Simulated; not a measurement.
# N₂H (doublet): one geometry, many settings at angle N2–N1–H3 = 180.0°

Aim: run N₂H (doublet) at one geometry under a spread of methods and options, and see what each costs and gives.

Method: the settings change from run to run; program: unnamed code, Gaussian basis.

15 further runs of the same task are left out: 1 for a known fault of the program, 12 that didn't finish, 2 set aside as unsound or not needed.

## 1. The geometry

The geometry derives from a PBE0/def2-TZVP stationary point (not a proven minimum). One angle is set to the value named; bond lengths are kept.

3 atoms, charge 0, spin multiplicity 2.

Atoms are counted from 1 here; the program's logs count them from 0.

Bond lengths: N1–N2 1.165 Å, N1–H3 1.057 Å. Angles: N2–N1–H3 180.0°.

## 2. CASSCF(1,3)/6-31G*

Contents of in.yaml:

```yaml
crystal:
  periodic: [false, false, false]
  atoms:
    - {symbol: N, position_ang: [0.000000, 0.000000, 0.036051]}
    - {symbol: N, position_ang: [0.000000, 0.000000, -1.128624]}
    - {symbol: H, position_ang: [0.000000, 0.000000, 1.092573]}
basis:
  gaussian: {orbitals: "6-31G*"}
magnetization: {spin_polarized: false, initial_magnetization: 1}
correlation: {active_space: {window: {electrons: 1, orbitals: 3}}}
scf: {lower_state_search: light}
output: {forces: true}
```

Started as:

```
$ dft run in.yaml --threads 1 --pin off --events-out ev --progress --plain --max-ram 2393MiB
```

Output:

```text
Functional definition: HF
  name "HF"
  cite "Fock, Z. Phys. 61, 126 (1930) doi:10.1007/BF01340294"
  parent pbe
  exchange = exact_x
  correlation = 0
308 factors; integrals over basis functions are off by at most 5.9e-4 eV
mean field evaluation 1: about -2975.0924 eV, gradient 1.5e1 eV
mean field evaluation 2: about -2975.0924 eV, gradient 1.5e1 eV
mean field evaluation 4: about -2975.8006 eV, gradient 3.2e0 eV
mean field evaluation 8: about -2975.8407 eV, gradient 8.2e-2 eV
mean field evaluation 16: about -2975.8370 eV, gradient 5.0e-1 eV
mean field evaluation 32: about -2972.7895 eV, gradient 2.0e0 eV
mean field -2975.84088220 eV, -109.3601353234 hartree, gradient 1.3e-6 eV, S^2 0.750000; 5 other end points of the search recorded, 0 dependent functions left out
reference -2975.84088220 eV, -109.3601353234 hartree; 8, 7 occupied and 24, 25 virtual orbitals, 308 factors
state -2975.84088220 eV, -109.3601353234 hartree
the calculation of the forces begins
Total energy: -2975.84088220 eV, -109.3601353234 hartree
Atom 0 at     0.000000     0.000000     0.036051 Å, force     0.000000     0.000000     2.170268 eV/Å
Atom 1 at     0.000000     0.000000    -1.128624 Å, force     0.000000    -0.000000     1.102379 eV/Å
Atom 2 at     0.000000     0.000000     1.092573 Å, force    -0.000000    -0.000000    -3.272647 eV/Å
Dipole moment:    -0.000000     0.000000     0.644773 e Å
```

It took 0.42 s on 1 thread of Arm Neoverse V1, shared host.

From the report: 3 determinants; active occupations 1.00, 0.00, 0.00. With so small a space the active step adds no correlation: the energy is the mean field's.

## 3. MRCISD+Q(relaxed)(3,2)/cc-pVDZ

Contents of in.yaml:

```yaml
crystal:
  periodic: [false, false, false]
  atoms:
    - {symbol: N, position_ang: [0.000000, 0.000000, 0.036051]}
    - {symbol: N, position_ang: [0.000000, 0.000000, -1.128624]}
    - {symbol: H, position_ang: [0.000000, 0.000000, 1.092573]}
basis:
  gaussian: {orbitals: cc-pVDZ}
magnetization: {spin_polarized: false, initial_magnetization: 1}
correlation: {method: fic_mrcisd_q_relaxed, electrons: valence, active_space: {window: {electrons: 3, orbitals: 2}}}
```

Launched as before.

Output, shortened:

```text
Functional definition: HF
  name "HF"
  cite "Fock, Z. Phys. 61, 126 (1930) doi:10.1007/BF01340294"
  parent pbe
[...]
318 factors; integrals over basis functions are off by at most 1.2e-3 eV
[...]
mean field -2976.25028645 eV, -109.3751806523 hartree, gradient 3.1e-6 eV, S^2 0.750000; 5 other end points of the search recorded, 0 dependent functions left out
reference -2976.25028645 eV, -109.3751806523 hartree; 8, 7 occupied and 25, 26 virtual orbitals, 318 factors
state -2976.25028645 eV, -109.3751806523 hartree
contracted CI cycle   1: correlation 0.00000000 eV, 0.0000000000 hartree, residual 2.86e1 eV
contracted CI cycle   2: correlation -7.75254049 eV, -0.2849006080 hartree, residual 5.28e0 eV
contracted CI cycle   3: correlation -8.13299236 eV, -0.2988819563 hartree, residual 1.44e0 eV
contracted CI cycle   4: correlation -8.16773392 eV, -0.3001586852 hartree, residual 5.30e-1 eV
contracted CI cycle   5: correlation -8.17241189 eV, -0.3003305976 hartree, residual 1.98e-1 eV
contracted CI cycle   6: correlation -8.17299473 eV, -0.3003520166 hartree, residual 5.54e-2 eV
contracted CI cycle   7: correlation -8.17304020 eV, -0.3003536876 hartree, residual 1.43e-2 eV
contracted CI cycle   8: correlation -8.17304338 eV, -0.3003538042 hartree, residual 4.29e-3 eV
contracted CI cycle   9: correlation -8.17304368 eV, -0.3003538153 hartree, residual 1.38e-3 eV
contracted CI cycle  10: correlation -8.17304371 eV, -0.3003538164 hartree, residual 4.81e-4 eV
state -2976.25028645 eV, -109.3751806523 hartree; corrected -2985.24478560 eV, -109.7057223993 hartree
WARN: 1 active orbitals are nearly empty or full. The corrections depend on them more than the energy does, and are more stable in an active space without them
Total energy: -2985.24478560 eV, -109.7057223993 hartree
```

Run time: 0.84 s. Hardware: 1 thread of Arm Neoverse V1, shared host.

From the report: 1 determinant; active occupations 2.00, 1.00. The report marks this result as in doubt.

## 4. MP2 on UHF/cc-pVDZ

Contents of in.yaml:

```yaml
crystal:
  periodic: [false, false, false]
  atoms:
    - {symbol: N, position_ang: [0.000000, 0.000000, 0.036051]}
    - {symbol: N, position_ang: [0.000000, 0.000000, -1.128624]}
    - {symbol: H, position_ang: [0.000000, 0.000000, 1.092573]}
basis:
  gaussian: {orbitals: cc-pVDZ}
magnetization: {spin_polarized: true, initial_magnetization: 1}
correlation: {method: mp2, electrons: outside_noble_gas}
accuracy: high
```

Launched as before.

Output:

```text
Functional definition: HF
  name "HF"
  cite "Fock, Z. Phys. 61, 126 (1930) doi:10.1007/BF01340294"
  parent pbe
  exchange = exact_x
  correlation = 0
637 factors; integrals over basis functions are off by at most 3.3e-9 eV
mean field evaluation 1: about -2975.6124 eV, gradient 1.1e1 eV
mean field evaluation 2: about -2975.6132 eV, gradient 1.1e1 eV
mean field evaluation 4: about -2976.3783 eV, gradient 2.4e0 eV
mean field evaluation 8: about -2976.4195 eV, gradient 1.8e-1 eV
mean field evaluation 16: about -2975.6788 eV, gradient 1.0e1 eV
mean field evaluation 32: about -2976.3447 eV, gradient 8.5e-1 eV
mean field -2976.42348739 eV, -109.3815456693 hartree, gradient 1.7e-8 eV, S^2 0.770561; 4 other end points of the search recorded, 0 dependent functions left out
2 core orbitals not correlated: weight in the atoms' cores, before any rotation towards them, 1.000 or more for the frozen orbitals, at most 0.000 for the correlated occupied ones
reference -2976.42348739 eV, -109.3815456693 hartree; 6, 5 occupied and 25, 26 virtual orbitals, 637 factors
second order -8.26511724 eV of doubles, -0.00000000 eV of singles
Total energy: -2984.68860463 eV, -109.6852831256 hartree
```

Wall time 0.36 s (1 thread of Arm Neoverse V1, shared host).

From the report: ⟨S²⟩ of the determinant 0.771 (pure doublet: 0.75).

## 5. BCCD on ROHF/def2-SVP

Contents of in.yaml:

```yaml
crystal:
  periodic: [false, false, false]
  atoms:
    - {symbol: N, position_ang: [0.000000, 0.000000, 0.036051]}
    - {symbol: N, position_ang: [0.000000, 0.000000, -1.128624]}
    - {symbol: H, position_ang: [0.000000, 0.000000, 1.092573]}
basis:
  gaussian: {orbitals: def2-SVP}
magnetization: {spin_polarized: false, initial_magnetization: 1}
correlation: {method: bccd, electrons: outside_noble_gas}
```

Same command.

Output, shortened:

```text
Functional definition: HF
  name "HF"
  cite "Fock, Z. Phys. 61, 126 (1930) doi:10.1007/BF01340294"
  parent pbe
[...]
337 factors; integrals over basis functions are off by at most 1.3e-3 eV
[...]
mean field -2973.61664292 eV, -109.2783960377 hartree, gradient 2.8e-6 eV, S^2 0.750000; 5 other end points of the search recorded, 0 dependent functions left out
[...]
determinant -2973.61664292 eV, -109.2783960377 hartree, with singles and doubles -2982.41302145 eV, -109.6016569862 hartree
determinant -2970.40701664 eV, -109.1604444472 hartree, with singles and doubles -2979.76996290 eV, -109.5045263759 hartree
2 core orbitals not correlated: weight in the atoms' cores, before any rotation towards them, 1.000 or more for the frozen orbitals, at most 0.000 for the correlated occupied ones
reference -2973.61664292 eV, -109.2783960377 hartree; 6, 5 occupied and 25, 26 virtual orbitals, 337 factors
second order -8.42502897 eV of doubles, -0.10574748 eV of singles
cycle   1  -8.77942321 eV  change    1.7e-2 eV  update   9.4e-3
[...]
cycle   8  -8.78189850 eV  change    3.9e-6 eV  update   7.6e-6
Total energy: -2982.39854143 eV, -109.6011248551 hartree
```

Wall time 1.1 s (1 thread of Arm Neoverse V1, shared host).

From the report: correlation -8.7819 eV; largest double amplitude 0.12.

## 6. CCSD(T) on ROHF/def2-SVP

in.yaml, as its differences from that of step 5:

```diff
@@ -7,4 +7,6 @@
 basis:
-  gaussian: {orbitals: def2-SVP}
+  gaussian: {orbitals: def2-SVP, point_charges: [{charge: -1.00, position_ang: [3.290, -0.379, -0.413]}]}
 magnetization: {spin_polarized: false, initial_magnetization: 1}
-correlation: {method: bccd, electrons: outside_noble_gas}
+correlation: {method: ccsd_t, electrons: valence}
+accuracy: high
+output: {forces: true}
```

The command is unchanged.

Output, shortened:

```text
Functional definition: HF
  name "HF"
  cite "Fock, Z. Phys. 61, 126 (1930) doi:10.1007/BF01340294"
  parent pbe
[...]
662 factors; integrals over basis functions are off by at most 3.4e-9 eV
[...]
mean field -2973.63330690 eV, -109.2790084274 hartree, gradient 2.8e-8 eV, S^2 0.750000; 8 other end points of the search recorded, 0 dependent functions left out
[...]
determinant -2973.63330690 eV, -109.2790084274 hartree, with singles and doubles -2982.45491110 eV, -109.6031964024 hartree
determinant -2973.51109005 eV, -109.2745170412 hartree, with singles and doubles -2982.32005666 eV, -109.5982405931 hartree
determinant -2970.76326182 eV, -109.1735362162 hartree, with singles and doubles -2980.13121157 eV, -109.5178020197 hartree
determinant -2973.63330690 eV, -109.2790084274 hartree, with singles and doubles -2982.45467424 eV, -109.6031876980 hartree
determinant -2973.51109005 eV, -109.2745170412 hartree, with singles and doubles -2982.31979915 eV, -109.5982311298 hartree
2 core orbitals not correlated: weight in the atoms' cores, before any rotation towards them, 1.000 or more for the frozen orbitals, at most 0.000 for the correlated occupied ones
reference -2973.63330690 eV, -109.2790084274 hartree; 6, 5 occupied and 25, 26 virtual orbitals, 662 factors
second order -8.45339410 eV of doubles, -0.10522265 eV of singles
cycle   1  -8.82136155 eV  change    5.8e-6 eV  update   2.4e-6
[...]
cycle  15  -8.82135753 eV  change   3.0e-12 eV  update  2.2e-10
perturbative correction -0.32181161 eV, -0.0118263587 hartree
[...]
Total energy: -2982.77647605 eV, -109.6150136962 hartree
Atom 0 at     0.000000     0.000000     0.036051 Å, force    -0.185914     0.021417     5.219570 eV/Å
Atom 1 at     0.000000     0.000000    -1.128624 Å, force    -0.125362     0.014441    -2.758756 eV/Å
Atom 2 at     0.000000     0.000000     1.092573 Å, force     0.371435    -0.042788    -2.632683 eV/Å
Dipole moment:     0.079057    -0.009107     0.652263 e Å
```

Wall time 6 s (1 thread of Arm Neoverse V1, shared host).

From the report: correlation -9.1432 eV; T1 0.018; largest double amplitude 0.12.

## 7. CCSD on ROHF/6-31++G**

Contents of in.yaml:

```yaml
crystal:
  periodic: [false, false, false]
  atoms:
    - {symbol: N, position_ang: [0.000000, 0.000000, 0.036051]}
    - {symbol: N, position_ang: [0.000000, 0.000000, -1.128624]}
    - {symbol: H, position_ang: [0.000000, 0.000000, 1.092573]}
basis:
  gaussian: {orbitals: "6-31++G**", point_charges: [{charge: -1.00, position_ang: [3.767, -0.183, 0.555]}]}
magnetization: {spin_polarized: false, initial_magnetization: 1}
hamiltonian: {pseudopotentials: {relativity: scalar}}
correlation: {method: ccsd, electrons: outside_noble_gas}
scf: {lower_state_search: full}
output: {forces: true}
```

Launched as before.

Output, shortened:

```text
Functional definition: HF
  name "HF"
  cite "Fock, Z. Phys. 61, 126 (1930) doi:10.1007/BF01340294"
  parent pbe
[...]
409 factors; integrals over basis functions are off by at most 7.1e-4 eV
[...]
mean field -2977.76412967 eV, -109.4308133644 hartree, gradient 2.3e-6 eV, S^2 0.750000; 12 other end points of the search recorded, 0 dependent functions left out
[...]
determinant -2977.76412967 eV, -109.4308133644 hartree, with singles and doubles -2986.75958455 eV, -109.7613902340 hartree
determinant -2977.67995425 eV, -109.4277199746 hartree, with singles and doubles -2986.66631271 eV, -109.7579625569 hartree
determinant -2977.76412967 eV, -109.4308133644 hartree, with singles and doubles -2986.77084246 eV, -109.7618039545 hartree
determinant -2977.67995425 eV, -109.4277199746 hartree, with singles and doubles -2986.67840062 eV, -109.7584067793 hartree
2 core orbitals not correlated: weight in the atoms' cores, before any rotation towards them, 1.000 or more for the frozen orbitals, at most 0.000 for the correlated occupied ones
reference -2977.76412967 eV, -109.4308133644 hartree; 6, 5 occupied and 36, 37 virtual orbitals, 409 factors
second order -8.67448138 eV of doubles, -0.10414988 eV of singles
cycle   1  -9.00671400 eV  change   -1.2e-6 eV  update   2.4e-6
[...]
cycle   7  -9.00671387 eV  change    3.1e-8 eV  update   2.9e-8
[...]
Total energy: -2986.77084355 eV, -109.7618039944 hartree
Relativity: scalar
Atom 0 at     0.000000     0.000000     0.036051 Å, force    -0.220354     0.010705     4.963565 eV/Å
Atom 1 at     0.000000     0.000000    -1.128624 Å, force    -0.065795     0.003196    -2.472515 eV/Å
Atom 2 at     0.000000     0.000000     1.092573 Å, force     0.407784    -0.019810    -2.609006 eV/Å
Dipole moment:     0.070994    -0.003449     0.709774 e Å
```

Run time: 6.5 s. Hardware: 1 thread of Arm Neoverse V1, shared host.

From the report: correlation -9.0067 eV; T1 0.020; largest double amplitude 0.06.

## 8. The runs in one table

Where basis and cores are those of an earlier UCCSDT(Q)/cc-pVDZ run (-2985.4295 eV), and the state is the same kind, the miss against it is given. † marks a result that the program doubts.

| level | correlated | functions | energy (eV) | from UCCSDT(Q) (meV) | time |
| --- | --- | --- | --- | --- | --- |
| CASSCF(1,3)/6-31G* |  | 32 | -2975.8409 |  | 0.42 s |
| MRCISD+Q(relaxed)(3,2)/cc-pVDZ † | valence | 33 | -2985.2448 |  | 0.84 s |
| MP2 on UHF/cc-pVDZ | outside noble gas | 33 | -2984.6886 | 740.9 | 0.36 s |
| BCCD on ROHF/def2-SVP | outside noble gas | 33 | -2982.3985 |  | 1.1 s |
| CCSD(T) on ROHF/def2-SVP (beside a point charge) | valence | 33 | -2982.7765 |  | 6 s |
| CCSD on ROHF/6-31++G** (beside a point charge, relativity set) | outside noble gas | 44 | -2986.7708 |  | 6.5 s |

## 9. Outcome

| quantity | value |
| --- | --- |
| runs | 6 |
| quickest | MP2 on UHF/cc-pVDZ, 0.36 s |
| slowest | CCSD on ROHF/6-31++G** (beside a point charge, relativity set), 6.5 s |

Total energies in different bases, with other cores or another treatment of relativity can't be set against each other. CCSD on ROHF/6-31++G** (beside a point charge, relativity set) took 18 times as long as MP2 on UHF/cc-pVDZ; the jobs differ in more than the method.
